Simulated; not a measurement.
With r²SCAN+D4 in a plane-wave PAW code, PtS$_{2}$ in the CdI2 type structure (P-3m1) relaxes to a = 3.551 Å, c = 5.203 Å. Pt has 6 nearest neighbours from 2.39 Å (octahedral); S has 3 nearest neighbours from 2.39 Å (trigonal pyramidal). Against the elements it lies at -44 kJ/mol-atom, with no fitted shifts.

The Kohn–Sham gap is 0.87 eV (indirect). HSE06 on the same cell gives 1.35 eV. Gap from r²SCAN+D4 with spin–orbit coupling: 0.92 eV. Electrons at the band edge weigh 0.21, 0.34, 0.53 mₑ (principal values). The hole mass is 0.35, 0.57, 1.7 mₑ (principal values).

An equation-of-state fit gives a bulk modulus of 22.3 GPa. The relaxed-ion elastic constants in GPa are C11 = 206, C12 = 61.4, C13 = 23.9, C14 = -12.7, C33 = 21.9, C44 = 20.8. The elastic constants imply a Debye temperature near 258 K. Perturbation theory gives ε∞ = 16.6 (xx = yy), 8.99 (zz). Letting the ions move raises it to ε0 = 18.4 (xx = yy), 8.99 (zz). Born charges are Pt +2.03, S -1.02 e. The phonon dispersion is stable (no imaginary branch). Without the LO–TO term the highest mode at Γ lies at 344 cm⁻¹. Bader charges are Pt +0.53, S -0.27 e.

Measured, for comparison: gap (eV) 0.70 [bulk, cited; temperature not stated; as given in Two-dimensional noble-metal chalcogenides and phosphochalcogenides, Angew. Chem. Int. Ed. (2020), anie201914886, PMC7463173] against 0.87 (0.92 with spin–orbit coupling); HSE06 1.35; a (Å) 3.542 [temperature not stated; as given in Torbjörn Björkman, The Journal of Chemical Physics (2014), arXiv:1406.2436] against 3.551; c (Å) 5.036 [temperature not stated; as given in Torbjörn Björkman, The Journal of Chemical Physics (2014), arXiv:1406.2436] against 5.203. The calculation is for a static lattice.

The cell was relaxed with r²SCAN+D4 under the symmetry of its start. The run is not spin-polarised. The references are the lowest solids computed at this level, not always the standard phases. Spin–orbit coupling is left out wherever it is not named.

Potentials: the later of the program's two PAW sets.
